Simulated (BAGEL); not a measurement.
# COF2 (carbonyl fluoride): HF/6-31G(d) (density fitting with cc-pvqz-jkfit, spherical functions)

What is the vertical electron affinity of COF2 (carbonyl fluoride) at HF/6-31G* (density fitting with cc-pvqz-jkfit, spherical functions)? 

The calculation is run with BAGEL 1.2.2.

**Experimental background.**

From NIST CCCBDB, for the gas: dipole moment 0.95 D.

The runs below are set against these values where they give the same quantity.

### Step 1. The structure to begin with

COF2 has 4 atoms, charge 0, and is taken as a singlet. SMILES: `O=C(F)F`. Geometry: relaxed at PBE0-D4/def2-TZVP.

Bond lengths: O1–C2 1.169 Å, C2–F3 1.309 Å, C2–F4 1.309 Å. Angles: O1–C2–F3 126.1°, O1–C2–F4 126.1°, F3–C2–F4 107.8°.

### Step 2. A single-point energy at HF/6-31G(d) (density fitting with cc-pvqz-jkfit, spherical functions)

Input file job.json:

```json
{ "bagel": [

{
  "title": "molecule",
  "basis": "6-31gs.json",
  "df_basis": "cc-pvqz-jkfit",
  "angstrom": "true",
  "geometry": [
    { "atom": "O", "xyz": [      -1.242660,      -0.157400,       0.153910 ] },
    { "atom": "C", "xyz": [      -0.091830,      -0.011630,       0.011370 ] },
    { "atom": "F", "xyz": [       0.845490,      -0.826670,       0.424670 ] },
    { "atom": "F", "xyz": [       0.488990,       0.995700,      -0.589960 ] }
  ]
},

{ "title": "hf" },

{ "title": "print", "file": "orbitals.molden", "orbitals": "true" }

]}
```

The basis set 6-31G* is read from a file made from the Basis Set Exchange's data (not shown).

Launch:

```
$ BAGEL_NUM_THREADS=1 BAGEL job.json > job.out
```

Log:

```text
* using 1 threads per process

  ===============================================================
  ===============================================================

  *** Geometry ***

  { "atom" : "O", "xyz" : [     -2.348287,     -0.297443,      0.290848 ] },
  { "atom" : "C", "xyz" : [     -0.173534,     -0.021978,      0.021486 ] },
  { "atom" : "F", "xyz" : [      1.597745,     -1.562180,      0.802510 ] },
  { "atom" : "F", "xyz" : [      0.924057,      1.881600,     -1.114863 ] },

  Number of auxiliary basis functions:      424

  Since a DF basis is specified, we compute 2- and 3-index integrals:
    o Being stored without compression. Storage requirement is 0.011 GB

  Number of basis functions:       56
  Number of electrons      :       32

    * METHOD: MOLECULE                             0.13

  *** RHF ***

  === Nuclear Repulsion ===
   120.1364229408

      * DIIS with orbital gradients will be used.

  === RHF iteration (6-31gs.json) ===
      0       -311.36027842          0.03629099           0.03
      1       -311.49745741          0.02641629           0.03
      2       -311.60958547          0.00198360           0.03
      3       -311.61082444          0.00118193           0.03
      4       -311.61122988          0.00028818           0.03
      5       -311.61129010          0.00010042           0.03
      6       -311.61129658          0.00002644           0.03
      7       -311.61129694          0.00000740           0.03
      8       -311.61129696          0.00000327           0.03
      9       -311.61129696          0.00000126           0.03
     10       -311.61129696          0.00000055           0.03
     11       -311.61129696          0.00000009           0.03
     12       -311.61129696          0.00000002           0.03
     13       -311.61129696          0.00000001           0.03
    * SCF iteration converged.

    * Permanent dipole moment:
           (   -0.488062,    -0.061828,     0.060455) a.u.

    * METHOD: HF                                   0.46

    * METHOD: PRINT                                0.01

  ===============================================================
```

Wall time 0.77 s (1 thread of Arm Neoverse V2, shared host); peak memory 0.084 GiB.

### Step 3. The doublet anion, same level

Input file hf.json:

```json
{ "bagel" : [

{
  "title" : "molecule",
  "basis" : "6-31gs.json",
  "df_basis" : "cc-pvqz-jkfit",
  "angstrom" : true,
  "geometry" : [
    { "atom" : "O", "xyz" : [      -1.242660,      -0.157400,       0.153910 ] },
    { "atom" : "C", "xyz" : [      -0.091830,      -0.011630,       0.011370 ] },
    { "atom" : "F", "xyz" : [       0.845490,      -0.826670,       0.424670 ] },
    { "atom" : "F", "xyz" : [       0.488990,       0.995700,      -0.589960 ] }
  ]
},

{
  "title" : "uhf",
  "charge" : -1,
  "nopen" : 1
},

{
  "title" : "print",
  "file" : "orbitals.molden",
  "orbitals" : true
}

]}
```

The basis set 6-31G* is read from a file made from the Basis Set Exchange's data (not shown).

Launch:

```
$ BAGEL_NUM_THREADS=1 BAGEL hf.json > hf.out
```

Log:

```text
* using 1 threads per process

  ===============================================================
  ===============================================================

  *** Geometry ***

  { "atom" : "O", "xyz" : [     -2.348287,     -0.297443,      0.290848 ] },
  { "atom" : "C", "xyz" : [     -0.173534,     -0.021978,      0.021486 ] },
  { "atom" : "F", "xyz" : [      1.597745,     -1.562180,      0.802510 ] },
  { "atom" : "F", "xyz" : [      0.924057,      1.881600,     -1.114863 ] },

  Number of auxiliary basis functions:      424

  Since a DF basis is specified, we compute 2- and 3-index integrals:
    o Being stored without compression. Storage requirement is 0.011 GB

  Number of basis functions:       56
  Number of electrons      :       32

    * METHOD: MOLECULE                             0.13

  *** Open-shell HF ***

  === Nuclear Repulsion ===
   120.1364229408

      * DIIS with orbital gradients will be used.

  === UHF iteration (6-31gs.json) ===
      0       -311.25657032          0.05767848           0.06
      1       -311.41703164          0.03659644           0.06
      2       -311.46181560          0.02022827           0.06
      3       -311.48342703          0.00116230           0.06
      4       -311.48368068          0.00050416           0.06
      5       -311.48374889          0.00019450           0.06
      6       -311.48377067          0.00007673           0.06
      7       -311.48377525          0.00002629           0.06
      8       -311.48377580          0.00000791           0.06
      9       -311.48377590          0.00000366           0.06
     10       -311.48377593          0.00000126           0.06
     11       -311.48377593          0.00000050           0.06
     12       -311.48377593          0.00000018           0.06
     13       -311.48377593          0.00000007           0.06
     14       -311.48377593          0.00000004           0.06
     15       -311.48377593          0.00000002           0.06
     16       -311.48377593          0.00000001           0.06
    * SCF iteration converged.

    * S^2 (UHF) is 0.7621

    * Permanent dipole moment:
           (   -1.075048,    -0.136178,     0.133156) a.u.

    * METHOD: UHF                                  1.06

    * METHOD: PRINT                                0.01

  ===============================================================
```

Wall time 1.4 s (1 thread of Arm Neoverse V2, shared host); peak memory 0.084 GiB.

### Step 4. Summary of results

Level: HF/6-31G* (density fitting with cc-pvqz-jkfit, spherical functions).

```
                                         quantity          value
                       singlet COF2: total energy  -311.61130 Eh
                      singlet COF2: dipole moment         1.26 D
                        singlet COF2: HOMO energy      -14.96 eV
                        singlet COF2: LUMO energy        4.71 eV
                      singlet COF2: HOMO–LUMO gap       19.67 eV
                      doublet anion: total energy  -311.48378 Eh
                              doublet anion: ⟨S²⟩          0.762
vertical electron affinity (to the doublet anion)      -3.470 eV
```

What this shows: The anion lies 3.47 eV (335 kJ/mol) above the neutral: the electron isn't bound at this level, and such a value depends on the basis. Without diffuse functions anions come out too high. Hartree–Fock misses the correlation that binds many anions. At HF/6-31G*: The measured dipole moment is 0.95 D (NIST CCCBDB); the computed value is 0.31 D (33 %) too high.
